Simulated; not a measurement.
# BSiHF+ (quintet): inputs that go wrong

3 inputs are run for BSiHF+ (quintet) as typed; the log has to tell whether the result can be used and what must change.

The runs use an electronic-structure code, Gaussian basis; the settings change from run to run.

25 further runs of the same task are left out: 13 that didn't finish, 12 set aside as unsound or not needed.

**1. What is computed**

The geometry is a PBE0/def2-TZVP stationary point (not a proven minimum) of the parent state, kept for this charge and spin.

4 atoms, charge 1, spin multiplicity 5.

Atoms are counted from 1 here; the program's logs count them from 0.

Bond lengths: B1–Si2 1.844 Å, Si2–F3 1.594 Å, Si2–H4 1.480 Å. Angles: B1–Si2–F3 125.8°, B1–Si2–H4 130.2°, F3–Si2–H4 104.0°.

Geometry (Å):

```xyz
4
BFHSi
B     0.0000   -0.5010    1.7973
Si    0.0000    0.3616    0.1670
F     0.0000   -0.3453   -1.2616
H     0.0000    1.8072   -0.1500
```

**2. Try 1**

File in.yaml:

```yaml
crystal:
  periodic: [false, false, false]
  atoms:
    - {symbol: B, position_ang: [0.000000, -0.501036, 1.797314]}
    - {symbol: Si, position_ang: [0.000000, 0.361580, 0.166961]}
    - {symbol: F, position_ang: [0.000000, -0.345292, -1.261620]}
    - {symbol: H, position_ang: [0.000000, 1.807190, -0.149981]}
basis:
  gaussian: {orbitals: STO-3G}
total_charge: 1
magnetization: {spin_polarized: false, initial_magnetization: 4}
correlation: {method: ccsdt_q, electrons: all}
output: {forces: true}
```

Run with:

```bash
$ dft run in.yaml --threads 1 --pin off --events-out ev --progress --plain --max-ram 2393MiB
```

Output:

```text
Functional definition: HF
  name "HF"
  cite "Fock, Z. Phys. 61, 126 (1930) doi:10.1007/BF01340294"
  parent pbe
  exchange = exact_x
  correlation = 0
351 factors; integrals over basis functions are off by at most 3.2e-8 eV
mean field evaluation 1: about -11097.0142 eV, gradient 2.5e1 eV
mean field evaluation 2: about -11097.0633 eV, gradient 2.5e1 eV
mean field evaluation 4: about -11103.4380 eV, gradient 8.3e0 eV
mean field evaluation 8: about -11104.8210 eV, gradient 1.7e0 eV
mean field evaluation 16: about -11104.9048 eV, gradient 2.1e-5 eV
mean field evaluation 32: about -11098.9717 eV, gradient 1.3e1 eV
mean field evaluation 64: about -11104.9041 eV, gradient 1.5e-1 eV
mean field evaluation 96: about -11103.7827 eV, gradient 3.0e0 eV
mean field evaluation 128: about -11103.0532 eV, gradient 2.6e-2 eV
mean field evaluation 160: about -11103.9004 eV, gradient 4.6e0 eV
mean field evaluation 192: about -11102.6522 eV, gradient 2.8e-2 eV
mean field evaluation 224: about -11099.2166 eV, gradient 4.6e-2 eV
mean field evaluation 256: about -11099.5959 eV, gradient 1.1e-1 eV
mean field evaluation 288: about -11098.6491 eV, gradient 8.3e-5 eV
mean field evaluation 320: about -11098.3366 eV, gradient 2.6e-1 eV
mean field evaluation 352: about -11099.0124 eV, gradient 8.0e-2 eV
mean field evaluation 384: about -11096.9483 eV, gradient 1.6e-4 eV
mean field evaluation 416: about -11103.3473 eV, gradient 3.3e0 eV
mean field evaluation 448: about -11102.6512 eV, gradient 1.6e-2 eV
mean field evaluation 480: about -11102.7819 eV, gradient 2.7e0 eV
mean field evaluation 512: about -11104.8984 eV, gradient 4.7e-1 eV
mean field evaluation 544: about -11103.1298 eV, gradient 2.3e0 eV
mean field -11104.90484197 eV, -408.0977257677 hartree, gradient 2.5e-6 eV, S^2 6.000000; 12 other end points of the search recorded, 0 dependent functions left out
mean field evaluation 576: about -11104.9276 eV, gradient 4.9e-1 eV
mean field evaluation 608: about -11104.4938 eV, gradient 1.2e-4 eV
determinant -11104.90484197 eV, -408.0977257677 hartree, with singles and doubles -11107.11299296 eV, -408.1788738197 hartree
determinant -11104.43100777 eV, -408.0803126819 hartree, with singles and doubles -11106.28916742 eV, -408.1485987894 hartree
determinant -11103.05326767 eV, -408.0296816670 hartree, with singles and doubles -11104.85674217 eV, -408.0959581325 hartree
determinant -11102.92300224 eV, -408.0248945007 hartree, with singles and doubles -11104.99095464 eV, -408.1008903498 hartree
determinant -11102.65064061 eV, -408.0148853955 hartree, with singles and doubles -11104.20438065 eV, -408.0719842889 hartree
reference -11104.90484197 eV, -408.0977257677 hartree; 16, 12 occupied and 4, 8 virtual orbitals, 351 factors
Error: the run needs more than the 2.33 GiB of memory given, because the steps of its equations don't fit beside its arrays
refused for memory
```

Wall time 25 s (1 thread of Arm Neoverse V2, shared host); peak memory 1.1 GiB.

What is wrong: The program refused it for memory. The method needs more than --max-ram allows. 

**3. Try 2**

File in.yaml:

```yaml
crystal:
  periodic: [false, false, false]
  atoms:
    - {symbol: B, position_ang: [0.000000, -0.501036, 1.797314]}
    - {symbol: Si, position_ang: [0.000000, 0.361580, 0.166961]}
    - {symbol: F, position_ang: [0.000000, -0.345292, -1.261620]}
    - {symbol: H, position_ang: [0.000000, 1.807190, -0.149981]}
basis:
  gaussian: {orbitals: STO-3G}
total_charge: 1
correlation: {method: fic_mrcisd_q, electrons: all, active_space: {window: {electrons: 6, orbitals: 6}}}
magnetization: {spin_polarized: true, initial_magnetization: 4}
```

Same command.

Output:

```text
Error: invalid value for `correlation.active_space`: it starts from restricted Hartree–Fock orbitals; set hamiltonian.xc: hf without magnetization.spin_polarized
```

Wall time 0.03 s (1 thread of Arm Neoverse V2, shared host).

**Diagnosis.** The run was refused. An active space is asked on unrestricted orbitals. To mend it, drop spin_polarized: true.

**4. Try 3**

File in.yaml:

```yaml
crystal:
  periodic: [false, false, false]
  atoms:
    - {symbol: B, position_ang: [0.000000, -0.265148, 0.951139]}
    - {symbol: Si, position_ang: [0.000000, 0.191348, 0.088356]}
    - {symbol: F, position_ang: [0.000000, -0.182729, -0.667649]}
    - {symbol: H, position_ang: [0.000000, 0.956365, -0.079370]}
basis:
  gaussian: {orbitals: STO-3G}
total_charge: 1
magnetization: {spin_polarized: true, initial_magnetization: 4}
correlation: {method: ccsd, electrons: outside_noble_gas}
```

Launched as before.

Output (excerpt; [...] marks lines left out):

```text
Functional definition: HF
  name "HF"
  cite "Fock, Z. Phys. 61, 126 (1930) doi:10.1007/BF01340294"
  parent pbe
[...]
249 factors; integrals over basis functions are off by at most 1.4e-4 eV
[...]
mean field -10984.70097075 eV, -403.6803149775 hartree, gradient 7.6e-7 eV, S^2 6.007005; 0 other end points of the search recorded, 0 dependent functions left out
7 core orbitals not correlated: weight in the atoms' cores, before any rotation towards them, 0.983 or more for the frozen orbitals, at most 0.009 for the correlated occupied ones
reference -10984.70097075 eV, -403.6803149775 hartree; 9, 5 occupied and 4, 8 virtual orbitals, 249 factors
second order -0.85083456 eV of doubles, -0.00000000 eV of singles
cycle   1  -0.99471566 eV  change   -1.4e-1 eV  update   3.5e-2
[...]
cycle   9  -1.09297968 eV  change    2.1e-6 eV  update   1.0e-5
Total energy: -10985.79395043 eV, -403.7204812399 hartree
```

Wall time 0.21 s (1 thread of Arm Neoverse V2, shared host).

Diagnosis: The run converged, which proves nothing about the input. The coordinates are scaled by the bohr-ångström factor. The shortest distance is 0.78 Å, against 1.48 Å in the geometry of step 1. Its energy belongs to another geometry. Fix: restore the coordinates in ångström.

**5. Summary**

```tsv
try	level	ended	cause	time
1	CCSDT(Q) on ROHF/STO-3G	out of memory	the method needs more than --max-ram allows	25 s
2	MRCISD+Q(6,6)/STO-3G	refused	an active space is asked on unrestricted orbitals	0.03 s
3	CCSD on UHF/STO-3G	converged	the coordinates are scaled by the bohr-ångström factor	0.21 s
```

1 out of memory, 1 refused, 1 converged. The input that converges on a wrong geometry or spin is the dangerous one: no error points at it, so geometry and ⟨S²⟩ have to be checked.
